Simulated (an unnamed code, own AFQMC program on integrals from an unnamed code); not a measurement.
# MgS2 (singlet): quantum Monte Carlo beside coupled cluster, cc-pVDZ

How near does AFQMC come to the top of the ladder for MgS2 (singlet)?

Computed with the unnamed code, Gaussian basis, and an in-house AFQMC program on its integrals; all values are calculated. Level: cc-pVDZ, frozen cores.

To be run: PBE (unrestricted); r2SCAN (unrestricted); PBE0 (unrestricted); B3LYP (unrestricted); wB97M-V (unrestricted); B2PLYP (unrestricted); CCSD(T) on RHF; CCSDT(Q) on RHF; CCSD(T) on RHF; MP2 on RHF; Phaseless AFQMC, single-determinant trial on RHF; Free-projection AFQMC, CISD trial on RHF; UHF; CCSD(T) on UHF; CCSDT(Q) on UHF; Phaseless AFQMC, CISD trial on UHF; Phaseless AFQMC, single-determinant trial on UHF; Free-projection AFQMC, CISD trial on UHF; Free-projection AFQMC, first-order trial on UHF.

15 further runs of the same task are left out: 5 that didn't finish, 10 set aside as unsound or not needed.

## (1) What is computed

The geometry is a PBE0/def2-TZVP stationary point (not a proven minimum).

3 atoms, charge 0, spin multiplicity 1.

Atoms are counted from 1 here; the program's logs count them from 0.

Bond lengths: Mg1–S2 2.272 Å, Mg1–S3 2.272 Å. Angles: S2–Mg1–S3 180.0°.

Geometry (Å):

```
Mg    0.00000    0.00000    0.00000
S     0.00000    0.00000   -2.27249
S     0.00000    0.00000    2.27249
```

## (2) PBE (unrestricted)

in.yaml

```yaml
crystal:
  periodic: [false, false, false]
  atoms:
    - {symbol: Mg, position_ang: [0.000000, 0.000000, 0.000000]}
    - {symbol: S, position_ang: [0.000000, 0.000000, -2.272493]}
    - {symbol: S, position_ang: [0.000000, 0.000000, 2.272493]}
basis:
  gaussian: {orbitals: cc-pVDZ}
magnetization: {spin_polarized: true, initial_magnetization: 0}
hamiltonian: {xc: {name: PBE}}
output: {orbitals: {seedname: orbitals}}
```

Launch:

```sh
> dft run in.yaml --threads 1 --pin off --events-out ev --progress --plain --max-ram 1843MiB
```

What it wrote:

```text
Functional definition: PBE
  name "PBE"
  cite "Perdew, Burke & Ernzerhof, Phys. Rev. Lett. 77, 3865 (1996) doi:10.1103/PhysRevLett.77.3865"
  parent pbe
  parameter kappa = 0.804
  parameter beta = 0.06672455060314922
  exchange = pbe_x(kappa = kappa, mu = beta*pi^2/3)
  correlation = pbe_c(beta = beta)
548 factors; integrals over basis functions are off by at most 5.7e-4 eV
mean field evaluation 1: about -27099.7877 eV, gradient 1.5e1 eV
mean field evaluation 2: about -27096.6247 eV, gradient 2.5e1 eV
mean field evaluation 4: about -27101.4190 eV, gradient 3.9e0 eV
mean field evaluation 8: about -27101.4418 eV, gradient 3.5e0 eV
mean field evaluation 16: about -27101.6726 eV, gradient 8.5e-1 eV
mean field evaluation 32: about -27102.3183 eV, gradient 2.5e-1 eV
mean field evaluation 64: about -27102.2907 eV, gradient 7.4e-2 eV
mean field evaluation 96: about -27101.5382 eV, gradient 3.2e-2 eV
mean field evaluation 128: about -27101.9836 eV, gradient 8.9e-1 eV
mean field evaluation 160: about -27102.2185 eV, gradient 2.3e-1 eV
mean field evaluation 192: about -27101.3309 eV, gradient 7.7e-1 eV
mean field evaluation 224: about -27101.9072 eV, gradient 2.5e0 eV
mean field evaluation 256: about -27102.3204 eV, gradient 1.2e-1 eV
mean field evaluation 288: about -27102.2895 eV, gradient 6.6e-1 eV
mean field -27102.31927508 eV, -995.9918627473 hartree, gradient 7.6e-6 eV, S^2 1.004740; 28 other end points of the search recorded, 0 dependent functions left out
reference -27102.31931638 eV, -995.9918642652 hartree; 22, 22 occupied and 32, 32 virtual orbitals, 548 factors
Total energy: -27102.31931638 eV, -995.9918642652 hartree
```

Wall time 32 s (1 thread of Arm Neoverse V1, shared host).

From the report: ⟨S²⟩ of the determinant 1.005 (pure singlet: 0.00). The determinant is far from a pure spin state, so its energy mixes those of several spin states (harmless only where they are near-degenerate, as at dissociation).

## (3) r2SCAN (unrestricted)

in.yaml: that of step 2 with these lines changed.

```diff
@@ -9,3 +9,2 @@
 magnetization: {spin_polarized: true, initial_magnetization: 0}
-hamiltonian: {xc: {name: PBE}}
-output: {orbitals: {seedname: orbitals}}
+hamiltonian: {xc: {name: r2SCAN}}
```

Launched as before.

What it wrote, cut to the lines that bear on the results:

```text
Functional definition: r2SCAN
  name "r2SCAN"
  cite "Furness, Kaplan, Ning, Perdew & Sun, J. Phys. Chem. Lett. 11, 8208 (2020) doi:10.1021/acs.jpclett.0c02405"
  cite "Furness, Kaplan, Ning, Perdew & Sun, J. Phys. Chem. Lett. 11, 9248 (2020) doi:10.1021/acs.jpclett.0c03077"
  parent r2scan
[...]
548 factors; integrals over basis functions are off by at most 5.7e-4 eV
[...]
mean field -27113.01917412 eV, -996.3850767846 hartree, gradient 7.8e-6 eV, S^2 1.009115; 24 other end points of the search recorded, 0 dependent functions left out
reference -27113.01919454 eV, -996.3850775350 hartree; 22, 22 occupied and 32, 32 virtual orbitals, 548 factors
Total energy: -27113.01919454 eV, -996.3850775350 hartree
```

It took 80 s on 1 thread of Arm Neoverse V1, shared host.

From the report: ⟨S²⟩ of the determinant 1.009 (pure singlet: 0.00). The determinant is far from a pure spin state, so its energy mixes those of several spin states (harmless only where they are near-degenerate, as at dissociation).

## (4) PBE0 (unrestricted)

in.yaml: that of step 3 with these lines changed.

```diff
@@ -9,2 +9,3 @@
 magnetization: {spin_polarized: true, initial_magnetization: 0}
-hamiltonian: {xc: {name: r2SCAN}}
+hamiltonian: {xc: {name: PBE0}}
+output: {orbitals: {seedname: orbitals}}
```

The command is unchanged.

What it wrote, cut to the lines that bear on the results:

```text
Functional definition: PBE0
  name "PBE0"
  cite "Adamo & Barone, J. Chem. Phys. 110, 6158 (1999) doi:10.1063/1.478522"
  cite "Perdew, Burke & Ernzerhof, Phys. Rev. Lett. 77, 3865 (1996) doi:10.1103/PhysRevLett.77.3865"
  parent pbe
[...]
548 factors; integrals over basis functions are off by at most 5.7e-4 eV
[...]
mean field -27104.76966691 eV, -996.0819129862 hartree, gradient 9.0e-6 eV, S^2 1.006718; 15 other end points of the search recorded, 0 dependent functions left out
reference -27104.76969794 eV, -996.0819141267 hartree; 22, 22 occupied and 32, 32 virtual orbitals, 548 factors
Total energy: -27104.76969794 eV, -996.0819141267 hartree
```

Wall time 27 s (1 thread of Arm Neoverse V1, shared host).

From the report: ⟨S²⟩ of the determinant 1.007 (pure singlet: 0.00). The determinant is far from a pure spin state, so its energy mixes those of several spin states (harmless only where they are near-degenerate, as at dissociation).

## (5) B3LYP (unrestricted)

in.yaml: that of step 4 with these lines changed.

```diff
@@ -9,3 +9,2 @@
 magnetization: {spin_polarized: true, initial_magnetization: 0}
-hamiltonian: {xc: {name: PBE0}}
-output: {orbitals: {seedname: orbitals}}
+hamiltonian: {xc: {name: B3LYP}}
```

Launched as before.

What it wrote, cut to the lines that bear on the results:

```text
Functional definition: B3LYP
  name "B3LYP"
  cite "Stephens, Devlin, Chabalowski & Frisch, J. Phys. Chem. 98, 11623 (1994) doi:10.1021/j100096a001"
  cite "Becke, Phys. Rev. A 38, 3098 (1988) doi:10.1103/PhysRevA.38.3098"
  cite "Lee, Yang & Parr, Phys. Rev. B 37, 785 (1988) doi:10.1103/PhysRevB.37.785"
  cite "Vosko, Wilk & Nusair, Can. J. Phys. 58, 1200 (1980) doi:10.1139/p80-159"
[...]
548 factors; integrals over basis functions are off by at most 5.7e-4 eV
[...]
mean field -27116.67643183 eV, -996.5194785264 hartree, gradient 5.5e-6 eV, S^2 1.005325; 15 other end points of the search recorded, 0 dependent functions left out
reference -27116.67665798 eV, -996.5194868370 hartree; 22, 22 occupied and 32, 32 virtual orbitals, 548 factors
Total energy: -27116.67665798 eV, -996.5194868370 hartree
```

Run time: 31 s. Hardware: 1 thread of Arm Neoverse V1, shared host.

From the report: ⟨S²⟩ of the determinant 1.005 (pure singlet: 0.00). The determinant is far from a pure spin state, so its energy mixes those of several spin states (harmless only where they are near-degenerate, as at dissociation).

## (6) wB97M-V (unrestricted)

in.yaml: that of step 5 with these lines changed.

```diff
@@ -9,2 +9,3 @@
 magnetization: {spin_polarized: true, initial_magnetization: 0}
-hamiltonian: {xc: {name: B3LYP}}
+hamiltonian: {xc: {name: wB97M-V}}
+output: {orbitals: {seedname: orbitals}}
```

Same command.

What it wrote, cut to the lines that bear on the results:

```text
Functional definition: wB97M-V
  name "wB97M-V"
  cite "Mardirossian & Head-Gordon, J. Chem. Phys. 144, 214110 (2016) doi:10.1063/1.4952647"
  cite "Becke, J. Chem. Phys. 107, 8554 (1997) doi:10.1063/1.475007"
  cite "Vydrov & Van Voorhis, J. Chem. Phys. 133, 244103 (2010) doi:10.1063/1.3521275"
  # Of w^i u^j: cxij and so on, Table III.
[...]
  gx(w, u) = 1 - cx + cx01*u + cx10*w
  gss(w, u) = css00 + css04*u^4 + css10*w + css20*w^2 + css43*w^4*u^3
  gos(w, u) = cos00 + cos10*w + (cos20 + cos21*u)*w^2 + (cos60 + cos61*u)*w^6
[...]
      + integral(e_c_pw_mod_opposite_spin*gos(b97_w_opposite, b97_u_opposite)) + vv10(b, c)
548 factors; integrals over basis functions are off by at most 5.7e-4 eV
167 factors; integrals over basis functions are off by at most 6.5e-5 eV
[...]
mean field -27113.83146785 eV, -996.4149280283 hartree, gradient 1.9e-6 eV, S^2 1.003734; 9 other end points of the search recorded, 0 dependent functions left out
reference -27113.83151662 eV, -996.4149298208 hartree; 22, 22 occupied and 32, 32 virtual orbitals, 548 factors
Total energy: -27113.83151662 eV, -996.4149298208 hartree
```

Wall time 66 s (1 thread of Arm Neoverse V1, shared host); peak memory 0.28 GiB.

From the report: ⟨S²⟩ of the determinant 1.004 (pure singlet: 0.00). The determinant is far from a pure spin state, so its energy mixes those of several spin states (harmless only where they are near-degenerate, as at dissociation).

## (7) B2PLYP (unrestricted)

in.yaml: that of step 6 with these lines changed.

```diff
@@ -9,3 +9,3 @@
 magnetization: {spin_polarized: true, initial_magnetization: 0}
-hamiltonian: {xc: {name: wB97M-V}}
-output: {orbitals: {seedname: orbitals}}
+hamiltonian: {xc: {name: B2PLYP}}
+correlation: {electrons: outside_noble_gas}
```

The command is unchanged.

What it wrote, cut to the lines that bear on the results:

```text
Functional definition: B2PLYP
  name "B2PLYP"
  cite "Grimme, J. Chem. Phys. 124, 034108 (2006) doi:10.1063/1.2148954"
  cite "Becke, Phys. Rev. A 38, 3098 (1988) doi:10.1103/PhysRevA.38.3098"
  cite "Lee, Yang & Parr, Phys. Rev. B 37, 785 (1988) doi:10.1103/PhysRevB.37.785"
[...]
548 factors; integrals over basis functions are off by at most 5.7e-4 eV
[...]
mean field -27102.55801328 eV, -996.0006362144 hartree, gradient 1.5e-6 eV, S^2 1.008542; 13 other end points of the search recorded, 0 dependent functions left out
15 core orbitals not correlated: weight in the atoms' cores, before any rotation towards them, 1.000 or more for the frozen orbitals, at most 0.000 for the correlated occupied ones
reference -27102.55815534 eV, -996.0006414349 hartree; 7, 7 occupied and 32, 32 virtual orbitals, 548 factors
second order -7.73946417 eV of doubles, -0.00000000 eV of singles
Total energy: -27104.64781066 eV, -996.0774348517 hartree
```

Wall time 29 s (1 thread of Arm Neoverse V1, shared host).

From the report: ⟨S²⟩ of the determinant 1.009 (pure singlet: 0.00). The determinant is far from a pure spin state, so its energy mixes those of several spin states (harmless only where they are near-degenerate, as at dissociation).

## (8) CCSD(T) on RHF

in.yaml: that of step 7 with these lines changed.

```diff
@@ -8,4 +8,3 @@
   gaussian: {orbitals: cc-pVDZ}
-magnetization: {spin_polarized: true, initial_magnetization: 0}
-hamiltonian: {xc: {name: B2PLYP}}
-correlation: {electrons: outside_noble_gas}
+magnetization: {spin_polarized: false}
+correlation: {method: ccsd_t, electrons: outside_noble_gas, hamiltonian_folder: ham}
```

Launched as before.

What it wrote, cut to the lines that bear on the results:

```text
Functional definition: HF
  name "HF"
  cite "Fock, Z. Phys. 61, 126 (1930) doi:10.1007/BF01340294"
  parent pbe
[...]
548 factors; integrals over basis functions are off by at most 5.7e-4 eV
[...]
mean field -27063.85137942 eV, -994.5781936564 hartree, gradient 1.4e-6 eV, S^2 0.000000; 12 other end points of the search recorded, 0 dependent functions left out; unrestricted orbitals would lower it
[...]
determinant -27063.85137942 eV, -994.5781936564 hartree, with singles and doubles -27074.19792001 eV, -994.9584220099 hartree
determinant -27063.13099023 eV, -994.5517198419 hartree, with singles and doubles -27073.42744701 eV, -994.9301076495 hartree
determinant -27062.53491116 eV, -994.5298143400 hartree, with singles and doubles -27072.00049373 eV, -994.8776680836 hartree
unrestricted determinant -27067.98554113 eV, -994.7301212970 hartree, S^2 1.0152
15 core orbitals not correlated: weight in the atoms' cores, before any rotation towards them, 1.000 or more for the frozen orbitals, at most 0.000 for the correlated occupied ones
reference -27063.85137942 eV, -994.5781936564 hartree; 7, 7 occupied and 32, 32 virtual orbitals, 548 factors
second order -9.74053414 eV of doubles, -0.00000000 eV of singles
cycle   1  -8.40990299 eV  change    -1.9e0 eV  update   1.5e-1
[...]
cycle  19  -10.30110869 eV  change   -1.5e-6 eV  update   2.1e-6
perturbative correction -1.37319914 eV, -0.0504641377 hartree
WARN: these amplitudes may be one of several solutions (largest doubles amplitude 0.68, level shift 7.93 eV)
Total energy: -27075.52568726 eV, -995.0072165562 hartree
```

Run time: 8 s. Hardware: 1 thread of Arm Neoverse V1, shared host.

From the report: correlation -11.6743 eV; T1 0.045; largest double amplitude 0.68. The report flags that the cluster equations may have other roots.

This run also writes the integrals to the folder ham.

## (9) CCSDT(Q) on RHF

in.yaml: that of step 8 with these lines changed.

```diff
@@ -9,2 +9,2 @@
 magnetization: {spin_polarized: false}
-correlation: {method: ccsd_t, electrons: outside_noble_gas, hamiltonian_folder: ham}
+correlation: {method: ccsdt_q, electrons: outside_noble_gas}
```

Launched as before.

What it wrote, cut to the lines that bear on the results:

```text
Functional definition: HF
  name "HF"
  cite "Fock, Z. Phys. 61, 126 (1930) doi:10.1007/BF01340294"
  parent pbe
[...]
1016 factors; integrals over basis functions are off by at most 1.4e-7 eV
[...]
mean field -27063.85147747 eV, -994.5781972597 hartree, gradient 1.5e-6 eV, S^2 0.000000; 12 other end points of the search recorded, 0 dependent functions left out; unrestricted orbitals would lower it
[...]
determinant -27063.85147747 eV, -994.5781972597 hartree, with singles and doubles -27074.19802738 eV, -994.9584259555 hartree
determinant -27063.13109812 eV, -994.5517238068 hartree, with singles and doubles -27073.42756943 eV, -994.9301121483 hartree
determinant -27062.53500401 eV, -994.5298177521 hartree, with singles and doubles -27072.00062311 eV, -994.8776728381 hartree
unrestricted determinant -27067.98563586 eV, -994.7301247782 hartree, S^2 1.0152
15 core orbitals not correlated: weight in the atoms' cores, before any rotation towards them, 1.000 or more for the frozen orbitals, at most 0.000 for the correlated occupied ones
reference -27063.85147747 eV, -994.5781972597 hartree; 7, 7 occupied and 32, 32 virtual orbitals, 1016 factors
second order -9.74057638 eV of doubles, -0.00000000 eV of singles
cycle   1  -8.40992244 eV  change    -1.9e0 eV  update   1.5e-1
[...]
cycle  38  -11.38010337 eV  change   -4.0e-7 eV  update   2.3e-7
perturbative correction -0.14137403 eV, -0.0051953996 hartree
WARN: these amplitudes may be one of several solutions (largest doubles amplitude 0.93, level shift 7.93 eV)
Total energy: -27075.37295486 eV, -995.0016037443 hartree
```

Run time: 30 s. Hardware: 1 thread of Arm Neoverse V1, shared host; peak memory 0.41 GiB.

From the report: correlation -11.5215 eV; T1 0.049; largest double amplitude 0.93. The report flags that the cluster equations may have other roots.

## (10) CCSD(T) on RHF

in.yaml: that of step 9 with these lines changed.

```diff
@@ -7,4 +7,4 @@
 basis:
-  gaussian: {orbitals: cc-pVDZ}
+  gaussian: {orbitals: def2-TZVPP}
 magnetization: {spin_polarized: false}
-correlation: {method: ccsdt_q, electrons: outside_noble_gas}
+correlation: {method: ccsd_t, electrons: outside_noble_gas}
```

Launched as before.

What it wrote, cut to the lines that bear on the results:

```text
Functional definition: HF
  name "HF"
  cite "Fock, Z. Phys. 61, 126 (1930) doi:10.1007/BF01340294"
  parent pbe
[...]
758 factors; integrals over basis functions are off by at most 1.0e-3 eV
[...]
mean field -27064.12310930 eV, -994.5881795454 hartree, gradient 1.1e-6 eV, S^2 0.000000; 12 other end points of the search recorded, 0 dependent functions left out; unrestricted orbitals would lower it
[...]
determinant -27064.12310930 eV, -994.5881795454 hartree, with singles and doubles -27076.74182305 eV, -995.0519087222 hartree
determinant -27063.52832475 eV, -994.5663216161 hartree, with singles and doubles -27076.61480475 eV, -995.0472408858 hartree
determinant -27062.84403149 eV, -994.5411743027 hartree, with singles and doubles -27074.75118634 eV, -994.9787541724 hartree
determinant -27064.12310930 eV, -994.5881795454 hartree, with singles and doubles -27076.69483604 eV, -995.0501819815 hartree
determinant -27063.52832475 eV, -994.5663216161 hartree, with singles and doubles -27076.56685950 eV, -995.0454789304 hartree
unrestricted determinant -27068.36460073 eV, -994.7440514805 hartree, S^2 1.0228
15 core orbitals not correlated: weight in the atoms' cores, before any rotation towards them, 1.000 or more for the frozen orbitals, at most 0.000 for the correlated occupied ones
reference -27064.12310930 eV, -994.5881795454 hartree; 7, 7 occupied and 94, 94 virtual orbitals, 758 factors
second order -12.08499788 eV of doubles, -0.00000000 eV of singles
cycle   1  -10.65980070 eV  change    -2.3e0 eV  update   1.5e-1
[...]
cycle  18  -12.57172345 eV  change    1.6e-6 eV  update   2.6e-6
perturbative correction -1.76812073 eV, -0.0649772384 hartree
WARN: these amplitudes may be one of several solutions (largest doubles amplitude 0.63, level shift 7.84 eV)
Total energy: -27078.46295349 eV, -995.1151590992 hartree
```

It took 47 s on 1 thread of Arm Neoverse V1, shared host; peak memory 0.43 GiB.

From the report: correlation -14.3398 eV; T1 0.043; largest double amplitude 0.63. The report flags that the cluster equations may have other roots.

## (11) MP2 on RHF

in.yaml: that of step 10 with these lines changed.

```diff
@@ -7,4 +7,4 @@
 basis:
-  gaussian: {orbitals: def2-TZVPP}
+  gaussian: {orbitals: "def2-QZVPP.json"}
 magnetization: {spin_polarized: false}
-correlation: {method: ccsd_t, electrons: outside_noble_gas}
+correlation: {method: mp2, electrons: outside_noble_gas}
```

Same command.

What it wrote, cut to the lines that bear on the results:

```text
Functional definition: HF
  name "HF"
  cite "Fock, Z. Phys. 61, 126 (1930) doi:10.1007/BF01340294"
  parent pbe
[...]
1244 factors; integrals over basis functions are off by at most 1.1e-3 eV
[...]
mean field -27064.96083836 eV, -994.6189655203 hartree, gradient 2.0e-6 eV, S^2 0.000000; 11 other end points of the search recorded, 0 dependent functions left out; unrestricted orbitals would lower it
[...]
unrestricted determinant -27069.21281615 eV, -994.7752228222 hartree, S^2 1.0246
15 core orbitals not correlated: weight in the atoms' cores, before any rotation towards them, 1.000 or more for the frozen orbitals, at most 0.000 for the correlated occupied ones
reference -27064.96083836 eV, -994.6189655203 hartree; 7, 7 occupied and 181, 181 virtual orbitals, 1244 factors
second order -12.99764537 eV of doubles, -0.00000000 eV of singles
Total energy: -27077.95848373 eV, -995.0966201775 hartree
```

Run time: 35 s. Hardware: 1 thread of Arm Neoverse V1, shared host; peak memory 0.46 GiB.

## (12) Phaseless AFQMC, single-determinant trial on RHF

It reads the integrals that the CCSD(T) run on this determinant wrote.

Launch:

```sh
> afqmc ham --method phaseless --trial hf --walkers 120 --populations 1 --least-time 40 --time-step 0.005 --steps-per-block 20 --equilibration-blocks 112 --max-blocks 600 --target-error 0.00135 --factor-cut 1e-05 --seed 5849 --taylor-order 6
```

What it wrote:

```text
orbitals 39  electrons 7 7  factors 286 of 548
reference energy -994.57819366 Eh
CCSD correlation -0.37855846 Eh in 15 cycles, weight of the determinant in the CISD state 0.5922
energy of the start -994.578194 Eh
 block  time / (1/Eh)  mean weight  energy / Eh
     1     0.100  1.0032  -994.633184
     2     0.200  1.0020  -994.674636
     3     0.300  1.0010  -994.712857
     4     0.400  1.0017  -994.734577
     5     0.500  1.0021  -994.752786
     6     0.600  1.0012  -994.777733
     7     0.700  1.0007  -994.794611
     8     0.800  0.9991  -994.806659
     9     0.900  1.0007  -994.820397
    10     1.000  0.9997  -994.839779
    18     1.800  0.9997  -994.869406
    35     3.500  0.9992  -994.896161
    52     5.200  0.9998  -994.909606
    69     6.900  0.9986  -994.908865
    86     8.600  0.9979  -994.907915
   103    10.300  0.9975  -994.908631
   120    12.000  1.0006  -994.889456
   137    13.700  1.0016  -994.928536
   154    15.400  0.9984  -994.912776
   171    17.100  1.0005  -994.945998
   188    18.800  0.9958  -994.941028
   205    20.500  1.0014  -994.952826
   222    22.200  1.0014  -994.943816
   239    23.900  1.0007  -994.913015
   256    25.600  0.9980  -994.995925
   273    27.300  1.0001  -994.934842
   290    29.000  1.0021  -994.946582
   307    30.700  1.0003  -994.959459
   324    32.400  1.0002  -994.950091
   341    34.100  1.0007  -994.961109
   358    35.800  1.0006  -994.954811
   375    37.500  1.0015  -994.940811
   392    39.200  0.9980  -994.934585
   409    40.900  0.9973  -994.898436
   426    42.600  1.0006  -994.917472
   443    44.300  0.9992  -994.945504
   460    46.000  0.9983  -994.894439
   477    47.700  0.9984  -994.861140
   494    49.400  0.9986  -994.931319
   511    51.100  0.9999  -994.968399
   528    52.800  1.0012  -994.959099
   545    54.500  0.9970  -994.934513
   562    56.200  1.0002  -994.918790
   579    57.900  1.0008  -994.925777
   596    59.600  0.9989  -994.945720
   613    61.300  0.9995  -994.971995
   630    63.000  1.0004  -994.916104
   647    64.700  0.9996  -994.925520
   664    66.400  0.9985  -994.880205
   681    68.100  1.0009  -994.893638
   698    69.800  0.9993  -994.960294
blocks merged  error / Eh  count
     1  0.001365  600
     2  0.001763  300
     4  0.002269  150
     8  0.002838  75
    16  0.003510  37
    32  0.003950  18
    64  0.003668  9
energy -994.930031 +/- 0.003950 Eh
```

Energy -27073.4254 ± 0.1075 eV. Caveats: constraint bias not in the error; error above the target; other roots.

(Part 1 of 2 ends here.)
